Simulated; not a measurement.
**The cluster Si3Pt+ (doublet): single points with varied inputs**

How do the results and run time of the cluster Si3Pt+ (doublet) respond when the settings are drawn wide?

Computed with an electronic-structure code, Gaussian basis. Level: the settings change from run to run.

## Step 1: The geometry

An earlier B3LYP-D4/def2-SVP relaxation fixed the geometry. Pt takes a core potential in def2 sets; no spin-orbit term is included.

4 atoms, charge 1, spin multiplicity 2.

Atoms are counted from 1 here; the program's logs count them from 0.

Bond lengths: Pt1–Si2 2.323 Å, Pt1–Si3 2.323 Å, Pt1–Si4 2.547 Å, Si2–Si4 2.331 Å, Si3–Si4 2.330 Å. Angles: Si2–Pt1–Si3 113.9°, Si2–Pt1–Si4 57.0°, Si3–Pt1–Si4 57.0°, Pt1–Si2–Si4 66.4°, Pt1–Si3–Si4 66.4°, Pt1–Si4–Si2 56.7°, Pt1–Si4–Si3 56.7°, Si2–Si4–Si3 113.3°.

## Step 2: PBEsol/def2-TZVPD

This run has multiplicity 4, restricted open-shell orbitals.

File in.yaml:

```yaml
crystal:
  periodic: [false, false, false]
  atoms:
    - {symbol: Pt, position_ang: [-0.522034, 0.496418, -1.046087]}
    - {symbol: Si, position_ang: [-0.536338, -1.779193, -0.581042]}
    - {symbol: Si, position_ang: [0.535778, 1.781697, 0.573867]}
    - {symbol: Si, position_ang: [0.522593, -0.498922, 1.053261]}
basis:
  gaussian: {orbitals: def2-TZVPD}
total_charge: 1
magnetization: {spin_polarized: false, initial_magnetization: 3}
hamiltonian: {xc: {name: PBEsol}}
scf: {omitted_lower_state_checks: [starts]}
```

Launch:

```
$ dft run in.yaml --threads 4 --pin off --events-out ev --progress --plain --max-ram 3916MiB
```

Standard output:

```text
Functional definition: PBEsol
  name "PBEsol"
  cite "Perdew et al., Phys. Rev. Lett. 100, 136406 (2008) doi:10.1103/PhysRevLett.100.136406"
  cite "Perdew, Burke & Ernzerhof, Phys. Rev. Lett. 77, 3865 (1996) doi:10.1103/PhysRevLett.77.3865"
  parent pbesol
  exchange = pbesol_x
  correlation = pbesol_c
these checks for a lower state are left out or cut short: starts
1202 factors; their error is unknown
mean field evaluation 1: about -26794.5869 eV, gradient 8.6e1 eV
mean field evaluation 2: about -26299.0415 eV, gradient 2.7e2 eV
mean field evaluation 4: about -26810.6623 eV, gradient 3.0e1 eV
mean field evaluation 8: about -26813.7657 eV, gradient 1.0e1 eV
mean field evaluation 16: about -26814.1640 eV, gradient 3.2e-1 eV
mean field evaluation 32: about -26814.1619 eV, gradient 1.1e-4 eV
mean field -26814.16185270 eV, -985.4022727952 hartree, gradient 4.2e-6 eV, S^2 3.750000; 0 other end points of the search recorded, 0 dependent functions left out
reference -26814.16189764 eV, -985.4022744466 hartree; 31, 28 occupied and 141, 144 virtual orbitals, 1202 factors
Total energy: -26814.16189764 eV, -985.4022744466 hartree
Checks for a lower state left out: starts
```

It took 9 s on 4 threads of Arm Neoverse N1, shared host.

## Step 3: HSE06/def2-mTZVP

Options: coordinates scaled by 0.96, high accuracy, the search for lower states set to off.

File in.yaml:

```yaml
crystal:
  periodic: [false, false, false]
  atoms:
    - {symbol: Pt, position_ang: [-0.501152, 0.476562, -1.004243]}
    - {symbol: Si, position_ang: [-0.514884, -1.708025, -0.557800]}
    - {symbol: Si, position_ang: [0.514347, 1.710429, 0.550912]}
    - {symbol: Si, position_ang: [0.501689, -0.478965, 1.011131]}
basis:
  gaussian: {orbitals: def2-mTZVP}
total_charge: 1
magnetization: {spin_polarized: true, initial_magnetization: 1}
hamiltonian: {xc: {name: HSE06}}
accuracy: high
scf: {lower_state_search: off}
```

Same command.

Standard output, cut to the lines that bear on the results:

```text
Functional definition: HSE06
  name "HSE06"
  cite "Heyd, Scuseria & Ernzerhof, J. Chem. Phys. 118, 8207 (2003) doi:10.1063/1.1564060"
  cite "Krukau, Vydrov, Izmaylov & Scuseria, J. Chem. Phys. 125, 224106 (2006) doi:10.1063/1.2404663"
  cite "Heyd & Scuseria, J. Chem. Phys. 120, 7274 (2004) doi:10.1063/1.1668634"
  cite "Ernzerhof & Perdew, J. Chem. Phys. 109, 3313 (1998) doi:10.1063/1.476928"
  cite "Perdew, Burke & Ernzerhof, Phys. Rev. Lett. 77, 3865 (1996) doi:10.1103/PhysRevLett.77.3865"
  parent pbe
[...]
  # The whole range is PBE's own exchange, as in plane waves. The composition of these papers is wPBEh.
[...]
1963 factors; integrals over basis functions are off by at most 3.5e-9 eV
118 factors; integrals over basis functions are off by at most 1.2e-9 eV
[...]
mean field -26861.44818314 eV, -987.1400133869 hartree, gradient 2.8e-8 eV, S^2 0.755010; 0 other end points of the search recorded, 0 dependent functions left out
reference -26861.44818615 eV, -987.1400134976 hartree; 30, 29 occupied and 72, 73 virtual orbitals, 1963 factors
Total energy: -26861.44818615 eV, -987.1400134976 hartree
Checks for a lower state left out: stability, starts, cluster_reference, orbital_swaps, neighbouring_geometries, increment
```

Wall time 8.5 s (4 threads of Arm Neoverse N1, shared host).

⟨S²⟩ 0.755.

## Step 4: wB97X/def2-mTZVP

File in.yaml:

```yaml
crystal:
  periodic: [false, false, false]
  atoms:
    - {symbol: Pt, position_ang: [-0.522034, 0.496418, -1.046087]}
    - {symbol: Si, position_ang: [-0.536338, -1.779193, -0.581042]}
    - {symbol: Si, position_ang: [0.535778, 1.781697, 0.573867]}
    - {symbol: Si, position_ang: [0.522593, -0.498922, 1.053261]}
basis:
  gaussian: {orbitals: def2-mTZVP}
total_charge: 1
magnetization: {spin_polarized: true, initial_magnetization: 1}
hamiltonian: {xc: {name: wB97X}}
scf: {omitted_lower_state_checks: [starts]}
```

Launched as before.

Standard output, cut to the lines that bear on the results:

```text
Functional definition: wB97X
  name "wB97X"
  cite "Chai & Head-Gordon, J. Chem. Phys. 128, 084106 (2008) doi:10.1063/1.2834918"
  cite "Becke, J. Chem. Phys. 107, 8554 (1997) doi:10.1063/1.475007"
[...]
  # The coefficients of nought are those of the uniform gas.
[...]
      + exact_x_lr(omega)
[...]
      + integral(e_c_pw_opposite_spin*poly(b97_u_opposite, 1, cos1, cos2, cos3, cos4))
[...]
967 factors; integrals over basis functions are off by at most 7.2e-4 eV
291 factors; integrals over basis functions are off by at most 8.5e-6 eV
[...]
mean field -26870.90913895 eV, -987.4876971001 hartree, gradient 3.9e-5 eV, S^2 0.759641; 0 other end points of the search recorded, 0 dependent functions left out
reference -26870.90911161 eV, -987.4876960954 hartree; 30, 29 occupied and 72, 73 virtual orbitals, 967 factors
Total energy: -26870.90911161 eV, -987.4876960954 hartree
Checks for a lower state left out: starts
```

It took 17 s on 4 threads of Arm Neoverse N1, shared host.

⟨S²⟩ 0.760.

## Step 5: The runs in one table

```csv
level,charge,multiplicity,geometry,functions,energy (eV),time
PBEsol/def2-TZVPD,1,4,relaxed,172,-26814.162,9 s
HSE06/def2-mTZVP,1,2,scaled,102,-26861.448,8.5 s
wB97X/def2-mTZVP,1,2,relaxed,102,-26870.909,17 s
```

## Step 6: Results

| quantity | value |
| --- | --- |
| runs | 3 |
| quickest | HSE06/def2-mTZVP, 8.5 s |
| slowest | wB97X/def2-mTZVP, 17 s |

**Reading.** The runs differ in state or geometry as well as level, so their energies can't be set against each other. The times lie within a factor of two.
